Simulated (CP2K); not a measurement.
# O3 (ozone): revPBE-D3(BJ)/TZV2P-MOLOPT-PBE-GTH (core potential)

Aim: the vertical singlet–triplet gap of O3 (ozone) at revPBE-D3(BJ)/TZV2P-MOLOPT-PBE-GTH (core potential), from 2 runs. 

The calculation is run with CP2K 2026.2.

5 further runs of the same task are left out: 2 that didn't finish, 3 set aside as unsound or not needed.

**Experimental background.**

From NIST CCCBDB, for the gas: dipole moment 0.53 D.

The results are compared with them further down.

## (1) The structure to begin with

The species is O3 (3 atoms), meant as a singlet with charge 0. As SMILES, `O=[O+][O-]`. The shape is that of a PBE0-D4/def2-TZVP optimisation.

Bond lengths: O1–O2 1.238 Å, O2–O3 1.238 Å. Angles: O1–O2–O3 118.4°.

## (2) The energy at revPBE-D3(BJ)/TZV2P-MOLOPT-PBE-GTH (core potential)

Contents of run.inp:

```
&FORCE_EVAL
  METHOD Quickstep
  &DFT
    BASIS_SET_FILE_NAME BASIS_MOLOPT_UZH
    POTENTIAL_FILE_NAME POTENTIAL_UZH
    &QS
      METHOD GPW
      EPS_DEFAULT 1.0E-10
    &END QS
    &MGRID
      CUTOFF 400
      REL_CUTOFF 50
      NGRIDS 4
    &END MGRID
    &POISSON
      PERIODIC NONE
      POISSON_SOLVER MULTIPOLE
    &END POISSON
    &SCF
      SCF_GUESS ATOMIC
      EPS_SCF 1.0E-06
      MAX_SCF 150
      ADDED_MOS 5
      &DIAGONALIZATION
        ALGORITHM STANDARD
      &END DIAGONALIZATION
      &MIXING
        METHOD DIRECT_P_MIXING
        ALPHA 0.4
      &END MIXING
    &END SCF
    &XC
      &XC_FUNCTIONAL
        &PBE
          PARAMETRIZATION REVPBE
        &END PBE
      &END XC_FUNCTIONAL
      &VDW_POTENTIAL
        POTENTIAL_TYPE PAIR_POTENTIAL
        &PAIR_POTENTIAL
          TYPE DFTD3(BJ)
          PARAMETER_FILE_NAME dftd3.dat
          REFERENCE_FUNCTIONAL revPBE
          R_CUTOFF 15
        &END PAIR_POTENTIAL
      &END VDW_POTENTIAL
    &END XC
    &PRINT
      &MOMENTS
        PERIODIC F
        REFERENCE COM
        MAX_MOMENT 1
      &END MOMENTS
      &MO ON
        ENERGIES T
        OCCUPATION_NUMBERS T
        NDIGITS 6
        &EACH
          QS_SCF 0
        &END EACH
        ADD_LAST NUMERIC
      &END MO
      &HIRSHFELD OFF
      &END HIRSHFELD
    &END PRINT
  &END DFT
  &SUBSYS
    &CELL
      ABC 8.5 8.4 7.7
      PERIODIC NONE
    &END CELL
    &COORD
      SCALED T
      O    0.58638235   0.41729762   0.54283117
      O    0.45960588   0.44328571   0.46894805
      O    0.41361765   0.58270238   0.45716883
    &END COORD
    &KIND O
      BASIS_SET TZV2P-MOLOPT-PBE-GTH-q6
      POTENTIAL GTH-PBE-q6
    &END KIND
  &END SUBSYS
&END FORCE_EVAL
&GLOBAL
  PROJECT run
  RUN_TYPE ENERGY
  PRINT_LEVEL MEDIUM
&END GLOBAL
```

Run with:

```console
$ OMP_NUM_THREADS=1 cp2k.psmp run.inp > run.out
```

The program printed:

```text
CP2K| version string:                                       CP2K version 2026.2
[...]
 GLOBAL| Method name                                                        CP2K
[...]
 GLOBAL| Run type                                                         ENERGY
[...]
 DFT| Spin restricted Kohn-Sham (RKS) calculation                            RKS
 DFT| Multiplicity                                                             1
[...]
 DFT| Charge                                                                   0
[...]
 FUNCTIONAL| PBE:
[...]
 QS| Method:                                                                 GPW
[...]
 QS| Density cutoff [a.u.]:                                                200.0
[...]
 QS| Relative density cutoff [a.u.]:                                        25.0
[...]
                             - Atoms:                                          3
[...]
                             - Spherical basis functions:                     87
[...]
 Number of electrons:                                                         18
[...]
     1 P_Mix/Diag. 0.40E+00    0.6     0.76443218       -48.1434817759 -4.81E+01
[...]
    17 DIIS/Diag.  0.38E-06    0.6     0.00000029       -47.8866858673 -2.70E-12
  *** SCF run converged in    17 steps ***
[...]
  Overlap energy of the core charge distribution:               0.00000000040569
  Self energy of the core charge distribution:               -124.62500263098586
  Core Hamiltonian energy:                                     35.20077260513128
  Hartree energy:                                              51.89588944147783
  Exchange-correlation energy:                                -10.35627664689228
  Dispersion energy:                                           -0.00206863646178
  Total energy:                                               -47.88668586732513
[...]
                     Mulliken Population Analysis
 #  Atom  Element  Kind  Atomic population                           Net charge
       1     O        1          6.213553                             -0.213553
       2     O        1          5.572564                              0.427436
       3     O        1          6.213883                             -0.213883
 # Total charge                             18.000000                  0.000000
[...]
  Dipole moment [Debye]
    X= -0.3373500E+00 Y= -0.4683159E+00 Z= -0.2365150E+00  Total=      0.6237501
 ENERGY| Total FORCE_EVAL ( QS ) energy [hartree]            -47.886685867325127
[...]
```

It took 12 s on 1 thread of Arm Neoverse V1, shared host; peak memory 0.53 GiB.

## (3) The triplet, same level

Contents of job.inp:

```
&GLOBAL
 PROJECT job
 RUN_TYPE ENERGY
 PRINT_LEVEL MEDIUM
&END GLOBAL

&FORCE_EVAL
 METHOD QS
 &DFT
  BASIS_SET_FILE_NAME BASIS_MOLOPT_UZH
  POTENTIAL_FILE_NAME POTENTIAL_UZH
  CHARGE 0
  MULTIPLICITY 3
  UKS T
  &QS
   METHOD GPW
   EPS_DEFAULT 1.0E-10
  &END QS
  # plane-wave cutoff in Ry
  &MGRID
   CUTOFF 400
   REL_CUTOFF 50
   NGRIDS 4
  &END MGRID
  # isolated system
  &POISSON
   PERIODIC NONE
   POISSON_SOLVER MULTIPOLE
  &END POISSON
  &SCF
   SCF_GUESS ATOMIC
   EPS_SCF 1.0E-06
   MAX_SCF 40
   &OT ON
    MINIMIZER DIIS
    PRECONDITIONER FULL_ALL
   &END OT
   &OUTER_SCF
    EPS_SCF 1.0E-06
    MAX_SCF 5
   &END OUTER_SCF
  &END SCF
  &XC
   &XC_FUNCTIONAL
    &PBE
     PARAMETRIZATION REVPBE
    &END PBE
   &END XC_FUNCTIONAL
   &VDW_POTENTIAL
    POTENTIAL_TYPE PAIR_POTENTIAL
    &PAIR_POTENTIAL
     TYPE DFTD3(BJ)
     PARAMETER_FILE_NAME dftd3.dat
     REFERENCE_FUNCTIONAL revPBE
     R_CUTOFF 15
    &END PAIR_POTENTIAL
   &END VDW_POTENTIAL
  &END XC
  &PRINT
   &MOMENTS
    PERIODIC F
    REFERENCE COM
    MAX_MOMENT 1
   &END MOMENTS
   &MO_CUBES
    NLUMO 5
    NHOMO -1
    WRITE_CUBE F
   &END MO_CUBES
   &HIRSHFELD OFF
   &END HIRSHFELD
  &END PRINT
 &END DFT
 &SUBSYS
  &CELL
   ABC [angstrom] 8.5 8.4 7.7
   PERIODIC NONE
  &END CELL
  &COORD
   O      4.984250     3.505300     4.179800
   O      3.906650     3.723600     3.610900
   O      3.515750     4.894700     3.520200
  &END COORD
  &KIND O
   BASIS_SET TZV2P-MOLOPT-PBE-GTH-q6
   POTENTIAL GTH-PBE-q6
  &END KIND
 &END SUBSYS
&END FORCE_EVAL
```

Run with:

```console
$ OMP_NUM_THREADS=1 cp2k.psmp job.inp > job.out
```

The program printed, shortened:

```text
CP2K| version string:                                       CP2K version 2026.2
[...]
 GLOBAL| Method name                                                        CP2K
[...]
 GLOBAL| Run type                                                         ENERGY
[...]
 DFT| Spin unrestricted (spin-polarized) Kohn-Sham calculation               UKS
 DFT| Multiplicity                                                             3
[...]
 DFT| Charge                                                                   0
[...]
 FUNCTIONAL| PBE:
[...]
 QS| Method:                                                                 GPW
[...]
 QS| Density cutoff [a.u.]:                                                200.0
[...]
 QS| Relative density cutoff [a.u.]:                                        25.0
[...]
                             - Atoms:                                          3
[...]
                             - Spherical basis functions:                     87
[...]
 Number of electrons:                                                         10
[...]
     1 OT DIIS     0.15E+00    1.0     0.07150834       -46.6631465558 -4.67E+01
[...]
    37 OT DIIS     0.15E+00    1.1     0.00000076       -47.8342237607 -3.03E-10
  *** SCF run converged in    37 steps ***
[...]
  Overlap energy of the core charge distribution:               0.00000000040569
  Self energy of the core charge distribution:               -124.62500263098586
  Core Hamiltonian energy:                                     35.47699905293106
  Hartree energy:                                              51.72610841640180
  Exchange-correlation energy:                                -10.41025996299179
  Dispersion energy:                                           -0.00206863645652
  Total energy:                                               -47.83422376069561
[...]
                     Mulliken Population Analysis
 #  Atom  Element  Kind  Atomic population (alpha,beta) Net charge  Spin moment
       1     O        1         3.494761     2.737042    -0.231803     0.757719
       2     O        1         3.010229     2.526952     0.462819     0.483278
       3     O        1         3.495009     2.736006    -0.231016     0.759003
[...]
  Dipole moment [Debye]
    X= -0.2321304E+00 Y= -0.3191067E+00 Z= -0.1625693E+00  Total=      0.4267815
[...]
 HOMO - LUMO gap [eV] :    0.661454
 ENERGY| Total FORCE_EVAL ( QS ) energy [hartree]            -47.834223760695615
[...]
```

Run time: 44 s. Hardware: 1 thread of Arm Neoverse V1, shared host; peak memory 0.66 GiB.

## (4) Summary of results

Level: revPBE-D3(BJ)/TZV2P-MOLOPT-PBE-GTH (core potential).

| quantity | value |
| --- | --- |
| singlet: total energy | -47.88669 Eh |
| singlet: dipole moment | 0.62 D |
| singlet: HOMO energy | -7.70 eV |
| singlet: LUMO energy | -5.74 eV |
| singlet: HOMO–LUMO gap | 1.96 eV |
| singlet: dispersion energy | -5.43 kJ/mol |
| triplet: total energy | -47.83422 Eh |
| triplet: dipole moment | 0.43 D |
| triplet: HOMO energy (highest over α and β) | -6.08 eV |
| triplet: dispersion energy | -5.43 kJ/mol |
| triplet: ⟨S²⟩ | 2.007 |
| vertical energy of the triplet above the singlet | 1.428 eV |

In words: At this shape the triplet lies 1.43 eV (138 kJ/mol) above the singlet. At revPBE-D3(BJ)/TZV2P-MOLOPT-PBE-GTH: The measured dipole moment is 0.53 D (NIST CCCBDB); the computed value is 0.09 D (18 %) too high.
